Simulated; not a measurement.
**AlH3 (singlet): SPW92, PBE, r2SCAN, PBE0 over a scan of the scale of all distances, cc-pVDZ**

Aim: run AlH3 (singlet) with these functionals over a scan of the scale of all distances, and hold them against the top wave-function level at the same points.

Method: cc-pVDZ, all electrons in the functionals; program: unnamed code, Gaussian basis.

To be run: SPW92, PBE, r2SCAN, PBE0, at 0.878; 1.000; 1.106; 1.325; 1.487; 1.721; 2.012; 2.385.

20 further runs of the same task are left out: 10 for a known fault of the program, 8 that didn't finish, 2 set aside as unsound or not needed.

## (1) What is computed

The geometry derives from a PBE0/def2-TZVP stationary point (not a proven minimum). All distances are scaled together.

4 atoms, charge 0, spin multiplicity 1.

Atoms are counted from 1 here; the program's logs count them from 0.

Bond lengths: Al1–H2 1.586 Å, Al1–H3 1.586 Å, Al1–H4 1.586 Å. Angles: H2–Al1–H3 120.0°, H2–Al1–H4 120.0°, H3–Al1–H4 120.0°.

No dispersion term is added.

The geometry shown and the zero of energy belong to the point 1.000. The yardstick, FCI, and other wave-function levels (R restricted, U unrestricted, valence and pair active spaces) come from earlier runs.

## (2) SPW92, 0.878

Contents of in.yaml:

```yaml
crystal:
  periodic: [false, false, false]
  atoms:
    - {symbol: Al, position_ang: [0.000000, 0.000000, 0.000000]}
    - {symbol: H, position_ang: [1.392311, 0.013215, -0.000073]}
    - {symbol: H, position_ang: [-0.707600, 1.199167, -0.002450]}
    - {symbol: H, position_ang: [-0.684711, -1.212382, 0.002522]}
basis:
  gaussian: {orbitals: cc-pVDZ}
hamiltonian: {xc: {name: SPW92}}
```

Run with:

```
$ dft run in.yaml --threads 1 --pin off --events-out ev --progress --plain --max-ram 2393MiB
```

Standard output, cut to the lines that bear on the results:

```text
Functional definition: SPW92
  name "SPW92"
  cite "Dirac, Proc. Camb. Phil. Soc. 26, 376 (1930) doi:10.1017/S0305004100016108"
  cite "Slater, Phys. Rev. 81, 385 (1951) doi:10.1103/PhysRev.81.385"
  cite "Perdew & Wang, Phys. Rev. B 45, 13244 (1992) doi:10.1103/PhysRevB.45.13244"
[...]
308 factors; integrals over basis functions are off by at most 1.1e-3 eV
[...]
mean field -6613.47397971 eV, -243.0406859807 hartree, gradient 2.8e-6 eV, S^2 0.000000; 0 other end points of the search recorded, 0 dependent functions left out
reference -6613.47401611 eV, -243.0406873184 hartree; 8, 8 occupied and 25, 25 virtual orbitals, 308 factors
Total energy: -6613.47401611 eV, -243.0406873184 hartree
```

Run time: 0.27 s. Hardware: 1 thread of Arm Neoverse V1, shared host.

## (3) SPW92, 1.000

Contents of in.yaml:

```yaml
crystal:
  periodic: [false, false, false]
  atoms:
    - {symbol: Al, position_ang: [0.000000, 0.000000, 0.000000]}
    - {symbol: H, position_ang: [1.585776, 0.015051, -0.000083]}
    - {symbol: H, position_ang: [-0.805923, 1.365794, -0.002790]}
    - {symbol: H, position_ang: [-0.779853, -1.380845, 0.002873]}
basis:
  gaussian: {orbitals: cc-pVDZ}
hamiltonian: {xc: {name: SPW92}}
```

Launched as before.

Standard output, cut to the lines that bear on the results:

```text
Functional definition: SPW92
  name "SPW92"
  cite "Dirac, Proc. Camb. Phil. Soc. 26, 376 (1930) doi:10.1017/S0305004100016108"
  cite "Slater, Phys. Rev. 81, 385 (1951) doi:10.1103/PhysRev.81.385"
  cite "Perdew & Wang, Phys. Rev. B 45, 13244 (1992) doi:10.1103/PhysRevB.45.13244"
[...]
308 factors; integrals over basis functions are off by at most 1.0e-3 eV
[...]
mean field -6614.60245441 eV, -243.0821566609 hartree, gradient 1.0e-5 eV, S^2 0.000000; 0 other end points of the search recorded, 0 dependent functions left out
reference -6614.60249020 eV, -243.0821579762 hartree; 8, 8 occupied and 25, 25 virtual orbitals, 308 factors
Total energy: -6614.60249020 eV, -243.0821579762 hartree
```

Run time: 0.27 s. Hardware: 1 thread of Arm Neoverse V1, shared host.

## (4) SPW92, 1.106

Contents of in.yaml:

```yaml
crystal:
  periodic: [false, false, false]
  atoms:
    - {symbol: Al, position_ang: [0.000000, 0.000000, 0.000000]}
    - {symbol: H, position_ang: [1.753868, 0.016646, -0.000092]}
    - {symbol: H, position_ang: [-0.891351, 1.510568, -0.003086]}
    - {symbol: H, position_ang: [-0.862518, -1.527215, 0.003178]}
basis:
  gaussian: {orbitals: cc-pVDZ}
hamiltonian: {xc: {name: SPW92}}
```

The command is unchanged.

Standard output, cut to the lines that bear on the results:

```text
Functional definition: SPW92
  name "SPW92"
  cite "Dirac, Proc. Camb. Phil. Soc. 26, 376 (1930) doi:10.1017/S0305004100016108"
  cite "Slater, Phys. Rev. 81, 385 (1951) doi:10.1103/PhysRev.81.385"
  cite "Perdew & Wang, Phys. Rev. B 45, 13244 (1992) doi:10.1103/PhysRevB.45.13244"
[...]
308 factors; integrals over basis functions are off by at most 1.2e-3 eV
[...]
mean field -6614.27932259 eV, -243.0702817855 hartree, gradient 2.1e-5 eV, S^2 0.000000; 0 other end points of the search recorded, 0 dependent functions left out
reference -6614.27935834 eV, -243.0702830994 hartree; 8, 8 occupied and 25, 25 virtual orbitals, 308 factors
Total energy: -6614.27935834 eV, -243.0702830994 hartree
```

Run time: 0.27 s. Hardware: 1 thread of Arm Neoverse V1, shared host.

From 1.000: +0.323 eV.

## (5) SPW92, 1.325

Contents of in.yaml:

```yaml
crystal:
  periodic: [false, false, false]
  atoms:
    - {symbol: Al, position_ang: [0.000000, 0.000000, 0.000000]}
    - {symbol: H, position_ang: [2.101153, 0.019943, -0.000110]}
    - {symbol: H, position_ang: [-1.067848, 1.809677, -0.003697]}
    - {symbol: H, position_ang: [-1.033306, -1.829620, 0.003807]}
basis:
  gaussian: {orbitals: cc-pVDZ}
hamiltonian: {xc: {name: SPW92}}
```

The command is unchanged.

Standard output, cut to the lines that bear on the results:

```text
Functional definition: SPW92
  name "SPW92"
  cite "Dirac, Proc. Camb. Phil. Soc. 26, 376 (1930) doi:10.1017/S0305004100016108"
  cite "Slater, Phys. Rev. 81, 385 (1951) doi:10.1103/PhysRev.81.385"
  cite "Perdew & Wang, Phys. Rev. B 45, 13244 (1992) doi:10.1103/PhysRevB.45.13244"
[...]
308 factors; integrals over basis functions are off by at most 1.6e-3 eV
[...]
mean field -6612.11680353 eV, -242.9908106761 hartree, gradient 2.9e-5 eV, S^2 0.000000; 0 other end points of the search recorded, 0 dependent functions left out
reference -6612.11683897 eV, -242.9908119785 hartree; 8, 8 occupied and 25, 25 virtual orbitals, 308 factors
Total energy: -6612.11683897 eV, -242.9908119785 hartree
```

It took 0.27 s on 1 thread of Arm Neoverse V1, shared host.

From 1.000: +2.486 eV.

## (6) SPW92, 1.487

Contents of in.yaml:

```yaml
crystal:
  periodic: [false, false, false]
  atoms:
    - {symbol: Al, position_ang: [0.000000, 0.000000, 0.000000]}
    - {symbol: H, position_ang: [2.358049, 0.022381, -0.000123]}
    - {symbol: H, position_ang: [-1.198407, 2.030936, -0.004149]}
    - {symbol: H, position_ang: [-1.159642, -2.053316, 0.004272]}
basis:
  gaussian: {orbitals: cc-pVDZ}
magnetization: {spin_polarized: true, initial_magnetization: 0}
hamiltonian: {xc: {name: SPW92}}
```

The command is unchanged.

Standard output, cut to the lines that bear on the results:

```text
Functional definition: SPW92
  name "SPW92"
  cite "Dirac, Proc. Camb. Phil. Soc. 26, 376 (1930) doi:10.1017/S0305004100016108"
  cite "Slater, Phys. Rev. 81, 385 (1951) doi:10.1103/PhysRev.81.385"
  cite "Perdew & Wang, Phys. Rev. B 45, 13244 (1992) doi:10.1103/PhysRevB.45.13244"
[...]
308 factors; integrals over basis functions are off by at most 1.3e-3 eV
[...]
mean field -6610.28078567 eV, -242.9233382643 hartree, gradient 5.2e-5 eV, S^2 0.000000; 1 other end points of the search recorded, 0 dependent functions left out
reference -6610.28082119 eV, -242.9233395693 hartree; 8, 8 occupied and 25, 25 virtual orbitals, 308 factors
Total energy: -6610.28082119 eV, -242.9233395693 hartree
```

Run time: 0.36 s. Hardware: 1 thread of Arm Neoverse V1, shared host.

From the report: ⟨S²⟩ of the determinant 0.000 (pure singlet: 0.00).

From 1.000: +4.322 eV.

## (7) SPW92, 1.721

Contents of in.yaml:

```yaml
crystal:
  periodic: [false, false, false]
  atoms:
    - {symbol: Al, position_ang: [0.000000, 0.000000, 0.000000]}
    - {symbol: H, position_ang: [2.729121, 0.025903, -0.000143]}
    - {symbol: H, position_ang: [-1.386993, 2.350531, -0.004802]}
    - {symbol: H, position_ang: [-1.342128, -2.376434, 0.004944]}
basis:
  gaussian: {orbitals: cc-pVDZ}
magnetization: {spin_polarized: true, initial_magnetization: 0}
hamiltonian: {xc: {name: SPW92}}
```

The command is unchanged.

Standard output, cut to the lines that bear on the results:

```text
Functional definition: SPW92
  name "SPW92"
  cite "Dirac, Proc. Camb. Phil. Soc. 26, 376 (1930) doi:10.1017/S0305004100016108"
  cite "Slater, Phys. Rev. 81, 385 (1951) doi:10.1103/PhysRev.81.385"
  cite "Perdew & Wang, Phys. Rev. B 45, 13244 (1992) doi:10.1103/PhysRevB.45.13244"
[...]
308 factors; integrals over basis functions are off by at most 1.0e-3 eV
[...]
mean field -6608.09764978 eV, -242.8431095000 hartree, gradient 7.0e-6 eV, S^2 0.393570; 16 other end points of the search recorded, 0 dependent functions left out
reference -6608.09768708 eV, -242.8431108707 hartree; 8, 8 occupied and 25, 25 virtual orbitals, 308 factors
Total energy: -6608.09768708 eV, -242.8431108707 hartree
```

It took 3.3 s on 1 thread of Arm Neoverse V1, shared host.

From the report: ⟨S²⟩ of the determinant 0.394 (pure singlet: 0.00).

From 1.000: +6.505 eV.

## (8) SPW92, 2.012

Contents of in.yaml:

```yaml
crystal:
  periodic: [false, false, false]
  atoms:
    - {symbol: Al, position_ang: [0.000000, 0.000000, 0.000000]}
    - {symbol: H, position_ang: [3.190581, 0.030283, -0.000167]}
    - {symbol: H, position_ang: [-1.621517, 2.747977, -0.005613]}
    - {symbol: H, position_ang: [-1.569065, -2.778260, 0.005780]}
basis:
  gaussian: {orbitals: cc-pVDZ}
magnetization: {spin_polarized: true, initial_magnetization: 0}
hamiltonian: {xc: {name: SPW92}}
```

The command is unchanged.

Standard output, cut to the lines that bear on the results:

```text
Functional definition: SPW92
  name "SPW92"
  cite "Dirac, Proc. Camb. Phil. Soc. 26, 376 (1930) doi:10.1017/S0305004100016108"
  cite "Slater, Phys. Rev. 81, 385 (1951) doi:10.1103/PhysRev.81.385"
  cite "Perdew & Wang, Phys. Rev. B 45, 13244 (1992) doi:10.1103/PhysRevB.45.13244"
[...]
308 factors; integrals over basis functions are off by at most 5.2e-4 eV
[...]
mean field -6606.67467026 eV, -242.7908159670 hartree, gradient 3.0e-6 eV, S^2 0.997094; 20 other end points of the search recorded, 0 dependent functions left out
reference -6606.67471036 eV, -242.7908174406 hartree; 8, 8 occupied and 25, 25 virtual orbitals, 308 factors
Total energy: -6606.67471036 eV, -242.7908174406 hartree
```

It took 3 s on 1 thread of Arm Neoverse V1, shared host.

From the report: ⟨S²⟩ of the determinant 0.997 (pure singlet: 0.00). The determinant is far from a pure spin state, so its energy mixes those of several spin states (harmless only where they are near-degenerate, as at dissociation).

From 1.000: +7.928 eV.

## (9) SPW92, 2.385

Contents of in.yaml:

```yaml
crystal:
  periodic: [false, false, false]
  atoms:
    - {symbol: Al, position_ang: [0.000000, 0.000000, 0.000000]}
    - {symbol: H, position_ang: [3.782076, 0.035897, -0.000198]}
    - {symbol: H, position_ang: [-1.922126, 3.257419, -0.006654]}
    - {symbol: H, position_ang: [-1.859950, -3.293315, 0.006852]}
basis:
  gaussian: {orbitals: cc-pVDZ}
magnetization: {spin_polarized: true, initial_magnetization: 0}
hamiltonian: {xc: {name: SPW92}}
```

Launched as before.

Standard output, cut to the lines that bear on the results:

```text
Functional definition: SPW92
  name "SPW92"
  cite "Dirac, Proc. Camb. Phil. Soc. 26, 376 (1930) doi:10.1017/S0305004100016108"
  cite "Slater, Phys. Rev. 81, 385 (1951) doi:10.1103/PhysRev.81.385"
  cite "Perdew & Wang, Phys. Rev. B 45, 13244 (1992) doi:10.1103/PhysRevB.45.13244"
[...]
314 factors; integrals over basis functions are off by at most 3.8e-4 eV
[...]
mean field -6605.82129212 eV, -242.7594548991 hartree, gradient 7.8e-6 eV, S^2 1.400962; 14 other end points of the search recorded, 0 dependent functions left out
reference -6605.82133697 eV, -242.7594565472 hartree; 8, 8 occupied and 25, 25 virtual orbitals, 314 factors
Total energy: -6605.82133697 eV, -242.7594565472 hartree
```

Run time: 2.1 s. Hardware: 1 thread of Arm Neoverse V1, shared host.

From the report: ⟨S²⟩ of the determinant 1.401 (pure singlet: 0.00). The determinant is far from a pure spin state, so its energy mixes those of several spin states (harmless only where they are near-degenerate, as at dissociation).

From 1.000: +8.781 eV.

## (10) PBE, 0.878

Contents of in.yaml:

```yaml
crystal:
  periodic: [false, false, false]
  atoms:
    - {symbol: Al, position_ang: [0.000000, 0.000000, 0.000000]}
    - {symbol: H, position_ang: [1.392311, 0.013215, -0.000073]}
    - {symbol: H, position_ang: [-0.707600, 1.199167, -0.002450]}
    - {symbol: H, position_ang: [-0.684711, -1.212382, 0.002522]}
basis:
  gaussian: {orbitals: cc-pVDZ}
hamiltonian: {xc: {name: PBE}}
output: {orbitals: {seedname: orbitals}}
```

The command is unchanged.

Standard output, cut to the lines that bear on the results:

```text
Functional definition: PBE
  name "PBE"
  cite "Perdew, Burke & Ernzerhof, Phys. Rev. Lett. 77, 3865 (1996) doi:10.1103/PhysRevLett.77.3865"
  parent pbe
[...]
308 factors; integrals over basis functions are off by at most 1.1e-3 eV
[...]
mean field -6639.43662825 eV, -243.9947957163 hartree, gradient 4.3e-5 eV, S^2 0.000000; 0 other end points of the search recorded, 0 dependent functions left out
reference -6639.43666688 eV, -243.9947971361 hartree; 8, 8 occupied and 25, 25 virtual orbitals, 308 factors
Total energy: -6639.43666688 eV, -243.9947971361 hartree
```

Run time: 0.42 s. Hardware: 1 thread of Arm Neoverse V1, shared host.

## (11) PBE, 1.000

Contents of in.yaml:

```yaml
crystal:
  periodic: [false, false, false]
  atoms:
    - {symbol: Al, position_ang: [0.000000, 0.000000, 0.000000]}
    - {symbol: H, position_ang: [1.585776, 0.015051, -0.000083]}
    - {symbol: H, position_ang: [-0.805923, 1.365794, -0.002790]}
    - {symbol: H, position_ang: [-0.779853, -1.380845, 0.002873]}
basis:
  gaussian: {orbitals: cc-pVDZ}
hamiltonian: {xc: {name: PBE}}
output: {orbitals: {seedname: orbitals}}
```

Launched as before.

Standard output, cut to the lines that bear on the results:

```text
Functional definition: PBE
  name "PBE"
  cite "Perdew, Burke & Ernzerhof, Phys. Rev. Lett. 77, 3865 (1996) doi:10.1103/PhysRevLett.77.3865"
  parent pbe
[...]
308 factors; integrals over basis functions are off by at most 1.0e-3 eV
[...]
mean field -6640.56760652 eV, -244.0363584011 hartree, gradient 9.7e-6 eV, S^2 0.000000; 0 other end points of the search recorded, 0 dependent functions left out
reference -6640.56764462 eV, -244.0363598014 hartree; 8, 8 occupied and 25, 25 virtual orbitals, 308 factors
Total energy: -6640.56764462 eV, -244.0363598014 hartree
```

Run time: 0.39 s. Hardware: 1 thread of Arm Neoverse V1, shared host.

## (12) PBE, 1.106

Contents of in.yaml:

```yaml
crystal:
  periodic: [false, false, false]
  atoms:
    - {symbol: Al, position_ang: [0.000000, 0.000000, 0.000000]}
    - {symbol: H, position_ang: [1.753868, 0.016646, -0.000092]}
    - {symbol: H, position_ang: [-0.891351, 1.510568, -0.003086]}
    - {symbol: H, position_ang: [-0.862518, -1.527215, 0.003178]}
basis:
  gaussian: {orbitals: cc-pVDZ}
hamiltonian: {xc: {name: PBE}}
output: {orbitals: {seedname: orbitals}}
```

Same command.

Standard output, cut to the lines that bear on the results:

```text
Functional definition: PBE
  name "PBE"
  cite "Perdew, Burke & Ernzerhof, Phys. Rev. Lett. 77, 3865 (1996) doi:10.1103/PhysRevLett.77.3865"
  parent pbe
[...]
308 factors; integrals over basis functions are off by at most 1.2e-3 eV
[...]
mean field -6640.23757870 eV, -244.0242301025 hartree, gradient 2.3e-5 eV, S^2 0.000000; 0 other end points of the search recorded, 0 dependent functions left out
reference -6640.23761682 eV, -244.0242315036 hartree; 8, 8 occupied and 25, 25 virtual orbitals, 308 factors
Total energy: -6640.23761682 eV, -244.0242315036 hartree
```

Run time: 0.39 s. Hardware: 1 thread of Arm Neoverse V1, shared host.

From 1.000: +0.330 eV.

## (13) PBE, 1.325

Contents of in.yaml:

```yaml
crystal:
  periodic: [false, false, false]
  atoms:
    - {symbol: Al, position_ang: [0.000000, 0.000000, 0.000000]}
    - {symbol: H, position_ang: [2.101153, 0.019943, -0.000110]}
    - {symbol: H, position_ang: [-1.067848, 1.809677, -0.003697]}
    - {symbol: H, position_ang: [-1.033306, -1.829620, 0.003807]}
basis:
  gaussian: {orbitals: cc-pVDZ}
hamiltonian: {xc: {name: PBE}}
output: {orbitals: {seedname: orbitals}}
```

Same command.

Standard output, cut to the lines that bear on the results:

```text
Functional definition: PBE
  name "PBE"
  cite "Perdew, Burke & Ernzerhof, Phys. Rev. Lett. 77, 3865 (1996) doi:10.1103/PhysRevLett.77.3865"
  parent pbe
[...]
308 factors; integrals over basis functions are off by at most 1.6e-3 eV
[...]
mean field -6638.05802167 eV, -243.9441328591 hartree, gradient 3.2e-6 eV, S^2 0.000000; 0 other end points of the search recorded, 0 dependent functions left out
reference -6638.05805942 eV, -243.9441342463 hartree; 8, 8 occupied and 25, 25 virtual orbitals, 308 factors
Total energy: -6638.05805942 eV, -243.9441342463 hartree
```

Wall time 0.39 s (1 thread of Arm Neoverse V1, shared host).

From 1.000: +2.510 eV.

## (14) PBE, 1.487

Contents of in.yaml:

```yaml
crystal:
  periodic: [false, false, false]
  atoms:
    - {symbol: Al, position_ang: [0.000000, 0.000000, 0.000000]}
    - {symbol: H, position_ang: [2.358049, 0.022381, -0.000123]}
    - {symbol: H, position_ang: [-1.198407, 2.030936, -0.004149]}
    - {symbol: H, position_ang: [-1.159642, -2.053316, 0.004272]}
basis:
  gaussian: {orbitals: cc-pVDZ}
magnetization: {spin_polarized: true, initial_magnetization: 0}
hamiltonian: {xc: {name: PBE}}
output: {orbitals: {seedname: orbitals}}
```

Launched as before.

Standard output, cut to the lines that bear on the results:

```text
Functional definition: PBE
  name "PBE"
  cite "Perdew, Burke & Ernzerhof, Phys. Rev. Lett. 77, 3865 (1996) doi:10.1103/PhysRevLett.77.3865"
  parent pbe
[...]
308 factors; integrals over basis functions are off by at most 1.3e-3 eV
[...]
mean field -6636.21582738 eV, -243.8764334677 hartree, gradient 2.5e-6 eV, S^2 0.000000; 1 other end points of the search recorded, 0 dependent functions left out
reference -6636.21586536 eV, -243.8764348634 hartree; 8, 8 occupied and 25, 25 virtual orbitals, 308 factors
Total energy: -6636.21586536 eV, -243.8764348634 hartree
```

Wall time 0.66 s (1 thread of Arm Neoverse V1, shared host).

From the report: ⟨S²⟩ of the determinant 0.000 (pure singlet: 0.00).

From 1.000: +4.352 eV.

## (15) PBE, 1.721

Contents of in.yaml:

```yaml
crystal:
  periodic: [false, false, false]
  atoms:
    - {symbol: Al, position_ang: [0.000000, 0.000000, 0.000000]}
    - {symbol: H, position_ang: [2.729121, 0.025903, -0.000143]}
    - {symbol: H, position_ang: [-1.386993, 2.350531, -0.004802]}
    - {symbol: H, position_ang: [-1.342128, -2.376434, 0.004944]}
basis:
  gaussian: {orbitals: cc-pVDZ}
magnetization: {spin_polarized: true, initial_magnetization: 0}
hamiltonian: {xc: {name: PBE}}
output: {orbitals: {seedname: orbitals}}
```

Same command.

Standard output, cut to the lines that bear on the results:

```text
Functional definition: PBE
  name "PBE"
  cite "Perdew, Burke & Ernzerhof, Phys. Rev. Lett. 77, 3865 (1996) doi:10.1103/PhysRevLett.77.3865"
  parent pbe
[...]
308 factors; integrals over basis functions are off by at most 1.0e-3 eV
[...]
mean field -6634.13224507 eV, -243.7998632299 hartree, gradient 3.0e-6 eV, S^2 0.635127; 16 other end points of the search recorded, 0 dependent functions left out
reference -6634.13228587 eV, -243.7998647292 hartree; 8, 8 occupied and 25, 25 virtual orbitals, 308 factors
Total energy: -6634.13228587 eV, -243.7998647292 hartree
```

Wall time 6.5 s (1 thread of Arm Neoverse V1, shared host).

From the report: ⟨S²⟩ of the determinant 0.635 (pure singlet: 0.00). The determinant is far from a pure spin state, so its energy mixes those of several spin states (harmless only where they are near-degenerate, as at dissociation).

From 1.000: +6.435 eV.

## (16) PBE, 2.012

Contents of in.yaml:

```yaml
crystal:
  periodic: [false, false, false]
  atoms:
    - {symbol: Al, position_ang: [0.000000, 0.000000, 0.000000]}
    - {symbol: H, position_ang: [3.190581, 0.030283, -0.000167]}
    - {symbol: H, position_ang: [-1.621517, 2.747977, -0.005613]}
    - {symbol: H, position_ang: [-1.569065, -2.778260, 0.005780]}
basis:
  gaussian: {orbitals: cc-pVDZ}
magnetization: {spin_polarized: true, initial_magnetization: 0}
hamiltonian: {xc: {name: PBE}}
output: {orbitals: {seedname: orbitals}}
```

The command is unchanged.

Standard output, cut to the lines that bear on the results:

```text
Functional definition: PBE
  name "PBE"
  cite "Perdew, Burke & Ernzerhof, Phys. Rev. Lett. 77, 3865 (1996) doi:10.1103/PhysRevLett.77.3865"
  parent pbe
[...]
308 factors; integrals over basis functions are off by at most 5.2e-4 eV
[...]
mean field -6632.94035491 eV, -243.7560620744 hartree, gradient 1.5e-5 eV, S^2 1.191028; 21 other end points of the search recorded, 0 dependent functions left out
reference -6632.94040087 eV, -243.7560637635 hartree; 8, 8 occupied and 25, 25 virtual orbitals, 308 factors
Total energy: -6632.94040087 eV, -243.7560637635 hartree
```

Wall time 7 s (1 thread of Arm Neoverse V1, shared host).

From the report: ⟨S²⟩ of the determinant 1.191 (pure singlet: 0.00). The determinant is far from a pure spin state, so its energy mixes those of several spin states (harmless only where they are near-degenerate, as at dissociation).

From 1.000: +7.627 eV.

[end of part 1 of 3]
